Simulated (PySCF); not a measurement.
Level of theory: CAM-B3LYP-D3(BJ)/def2-TZVP run with PySCF.

```python
import json, numpy as np
from pyscf import gto, dft
from fastk import lowrank_exchange
atoms = """
C      1.271379    -0.198241     0.134768
C      0.051472     0.417502    -0.439455
C     -1.293723    -0.013883     0.009608
H      2.171963     0.095950    -0.403349
H      1.209805    -1.291103     0.123948
H      1.414500     0.086904     1.187181
H      0.145266     1.309847    -1.043864
H     -2.086992     0.407388    -0.607063
H     -1.390551    -1.104148    -0.009262
H     -1.493118     0.289783     1.047490
"""
def scf(charge, spin, dm0=None):
    mol = gto.M(atom=atoms, basis='def2-tzvp', ecp={}, charge=charge, spin=spin, verbose=4, max_memory=5040)
    mf = dft.KS(mol, xc='cam-b3lyp').density_fit(auxbasis="def2-universal-jkfit")
    mf.disp = 'd3bj'
    mf.grids.level = 3
    mf.conv_tol = 1e-8
    mf.max_cycle = 60
    mf.kernel(dm0)
    if not mf.converged:
        mf = mf.newton().run(mf.mo_coeff, mf.mo_occ).undo_soscf()
    return mf
mf = scf(0, 1)
lowrank_exchange(mf)  # same exchange matrices as the stock routine, built faster for response steps
mo, _, stable, _ = mf.stability(return_status=True)
if not stable:
    mf.kernel(mf.make_rdm1(mo, mf.mo_occ))
e, occ = np.ravel(mf.mo_energy), np.ravel(mf.mo_occ)
ev = 27.211386245988
occupied, empty = np.sort(e[occ > 0]) * ev, np.sort(e[occ == 0]) * ev
print("highest occupied levels (eV):", np.round(occupied[-6:], 3))
print("lowest empty levels (eV):", np.round(empty[:6], 3))
res = dict(converged=bool(mf.converged), energy=mf.e_tot, dispersion=float(mf.get_dispersion()) if mf.do_disp() else 0.0, nlc=bool(mf.do_nlc()), nao=mf.mol.nao, cycles=mf.cycles,
           occupied=occupied[-8:].tolist(), empty=empty[:8].tolist(), dipole=mf.dip_moment().tolist(), s2=float(mf.spin_square()[0]),
           mulliken=mf.mulliken_pop(verbose=3)[1].tolist(), meta_lowdin=mf.mulliken_meta(verbose=3)[1].tolist())
res["spin_pop"] = mf.mulliken_spin_pop(verbose=3)[1].tolist()
json.dump(res, open("result.json", "w"))
```

Output (fastk is a local helper that only speeds up exchange builds; the second block of atomic charges is the meta-Löwdin one):

```
nuclear repulsion = 75.7454591924851
number of shells = 61
number of NR pGTOs = 194
number of NR cGTOs = 135
basis = def2-tzvp
ecp = {}

******** <class 'pyscf.df.df_jk.DFUKS'> ********
method = DFUKS
initial guess = minao
damping factor = 0
level_shift factor = 0
DIIS = <class 'pyscf.scf.diis.CDIIS'>
diis_start_cycle = 1
diis_space = 8
diis_damp = 0
SCF conv_tol = 1e-08
SCF conv_tol_grad = None
SCF max_cycles = 60
direct_scf = False
number electrons alpha = 13  beta = 12
XC library pyscf.dft.libxc version 7.1.2
    S. Lehtola, C. Steigemann, M. J. T. Oliveira, and M. A. L. Marques,  SoftwareX 7, 1–5 (2018)
XC functionals = cam-b3lyp
    T. Yanai, D. P. Tew, and N. C. Handy,  Chem. Phys. Lett. 393, 51 (2004)
radial grids:
    Treutler-Ahlrichs [JCP 102, 346 (1995); DOI:10.1063/1.469408] (M4) radial grids

becke partition: Becke, JCP 88, 2547 (1988); DOI:10.1063/1.454033
grids dens level: 3
symmetrized grids: False
small_rho_cutoff = 0
tot grids = 111016
******** <class 'pyscf.df.df.DF'> ********
auxbasis = def2-universal-jkfit
Create RSH-DF object <pyscf.df.df.DF object at 0x5f742679090> for omega=0.33
******** <class 'pyscf.df.df.DF'> ********
auxbasis = auxmol.basis = def2-universal-jkfit
Calc dispersion correction with DFTD3.
Parameters: xc=cam-b3lyp, version=d3bj, atm=False
init E= -118.531600765172
  alpha nocc = 13  HOMO = -0.148574287286884  LUMO = 0.043345918212335
  beta  nocc = 12  HOMO = -0.394619358163081  LUMO = -0.148574287286873

WARN: HOMO -0.148574287286884 >= LUMO -0.148574287286873

cycle= 1 E= -118.427595316474  delta_E= 0.104  |g|= 0.183  |ddm|= 1.48
  alpha nocc = 13  HOMO = -0.206171234654768  LUMO = 0.0889905548150765
  beta  nocc = 12  HOMO = -0.374086047084303  LUMO = 0.0292396241952666
  HOMO = -0.206171234655  LUMO = 0.0292396241953  gap/eV = 6.40586
cycle= 2 E= -118.43745670496  delta_E= -0.00986  |g|= 0.142  |ddm|= 0.214
  alpha nocc = 13  HOMO = -0.244321282960843  LUMO = 0.0801762135634618
  beta  nocc = 12  HOMO = -0.410084749218872  LUMO = 0.000594662083084785
  HOMO = -0.244321282961  LUMO = 0.000594662083085  gap/eV = 6.66450
cycle= 3 E= -118.447647175958  delta_E= -0.0102  |g|= 0.018  |ddm|= 0.112
  alpha nocc = 13  HOMO = -0.243575355574912  LUMO = 0.0815561121338817
  beta  nocc = 12  HOMO = -0.407391947069274  LUMO = 0.00834182787549054
  HOMO = -0.243575355575  LUMO = 0.00834182787549  gap/eV = 6.85502
cycle= 4 E= -118.447961149809  delta_E= -0.000314  |g|= 0.00503  |ddm|= 0.0259
  alpha nocc = 13  HOMO = -0.245383295432731  LUMO = 0.0815036632463908
  beta  nocc = 12  HOMO = -0.407613979728456  LUMO = 0.00831722413146352
  HOMO = -0.245383295433  LUMO = 0.00831722413146  gap/eV = 6.90354
cycle= 5 E= -118.447986663113  delta_E= -2.55e-05  |g|= 0.00248  |ddm|= 0.00867
  alpha nocc = 13  HOMO = -0.245116753188171  LUMO = 0.0815187385706224
  beta  nocc = 12  HOMO = -0.407374421492477  LUMO = 0.00924849930384042
  HOMO = -0.245116753188  LUMO = 0.00924849930384  gap/eV = 6.92163
cycle= 6 E= -118.44799235318  delta_E= -5.69e-06  |g|= 0.00078  |ddm|= 0.00364
  alpha nocc = 13  HOMO = -0.245373153395576  LUMO = 0.0815451988067935
  beta  nocc = 12  HOMO = -0.407477195814093  LUMO = 0.00915222906431268
  HOMO = -0.245373153396  LUMO = 0.00915222906431  gap/eV = 6.92599
cycle= 7 E= -118.447992903671  delta_E= -5.5e-07  |g|= 0.000227  |ddm|= 0.00139
  alpha nocc = 13  HOMO = -0.245366003354942  LUMO = 0.081536337487826
  beta  nocc = 12  HOMO = -0.407468563104894  LUMO = 0.00917461330251257
  HOMO = -0.245366003355  LUMO = 0.00917461330251  gap/eV = 6.92640
cycle= 8 E= -118.447992962295  delta_E= -5.86e-08  |g|= 4.65e-05  |ddm|= 0.000454
  alpha nocc = 13  HOMO = -0.245358594352808  LUMO = 0.0815371733837331
  beta  nocc = 12  HOMO = -0.407465977184179  LUMO = 0.00917308092762781
  HOMO = -0.245358594353  LUMO = 0.00917308092763  gap/eV = 6.92616
cycle= 9 E= -118.447992966431  delta_E= -4.14e-09  |g|= 1.11e-05  |ddm|= 0.000139
  alpha nocc = 13  HOMO = -0.245358718031611  LUMO = 0.0815370591188618
  beta  nocc = 12  HOMO = -0.40746712632615  LUMO = 0.00917186956216653
  HOMO = -0.245358718032  LUMO = 0.00917186956217  gap/eV = 6.92613
Extra cycle  E= -118.447992966595  delta_E= -1.64e-10  |g|= 5.23e-06  |ddm|= 2.35e-05
converged SCF energy = -118.447992966595  <S^2> = 0.7545683  2S+1 = 2.0045631
uhf_internal: lowest eigs of H = [0.39927283 0.43772116 0.47286942]
<class 'pyscf.df.df_jk.DFUKS'> wavefunction is stable in the internal stability analysis
highest occupied levels (eV): [-12.087 -11.432 -11.336 -11.247 -11.088  -6.677]
lowest empty levels (eV): [0.25  2.206 2.219 3.129 3.146 3.164]
Calc dispersion correction with DFTD3.
Parameters: xc=cam-b3lyp, version=d3bj, atm=False
Dipole moment(X, Y, Z, Debye): -0.00746,  0.02454,  0.19166
 ** Mulliken atomic charges   ( Nelec_alpha | Nelec_beta ) **
charge of  0C =     -0.33829  (     3.13408      3.20420 )
charge of  1C =     -0.13982  (     3.56187      2.57796 )
charge of  2C =     -0.33842  (     3.13413      3.20429 )
charge of  3H =      0.11836  (     0.44326      0.43838 )
charge of  4H =      0.11446  (     0.45780      0.42774 )
charge of  5H =      0.11620  (     0.47373      0.41007 )
charge of  6H =      0.11840  (     0.42035      0.46125 )
charge of  7H =      0.11833  (     0.44319      0.43847 )
charge of  8H =      0.11464  (     0.45789      0.42746 )
charge of  9H =      0.11612  (     0.47370      0.41018 )
 ** Mulliken pop alpha/beta on meta-lowdin orthogonal AOs **
 ** Mulliken atomic charges   ( Nelec_alpha | Nelec_beta ) **
charge of  0C =     -0.33467  (     3.14232      3.19235 )
charge of  1C =     -0.11670  (     3.53345      2.58325 )
charge of  2C =     -0.33469  (     3.14232      3.19237 )
charge of  3H =      0.11675  (     0.44384      0.43941 )
charge of  4H =      0.11175  (     0.45749      0.43076 )
charge of  5H =      0.11112  (     0.47300      0.41588 )
charge of  6H =      0.10682  (     0.43322      0.45996 )
charge of  7H =      0.11675  (     0.44377      0.43949 )
charge of  8H =      0.11178  (     0.45764      0.43057 )
charge of  9H =      0.11110  (     0.47294      0.41597 )
 ** Mulliken Spin Density (per atom)  **
spin density of  0 C =     -0.07012
spin density of  1 C =      0.98391
spin density of  2 C =     -0.07015
spin density of  3 H =      0.00488
spin density of  4 H =      0.03005
spin density of  5 H =      0.06367
spin density of  6 H =     -0.04090
spin density of  7 H =      0.00472
spin density of  8 H =      0.03043
spin density of  9 H =      0.06352
```

Cost: around 90 core-seconds (rough).
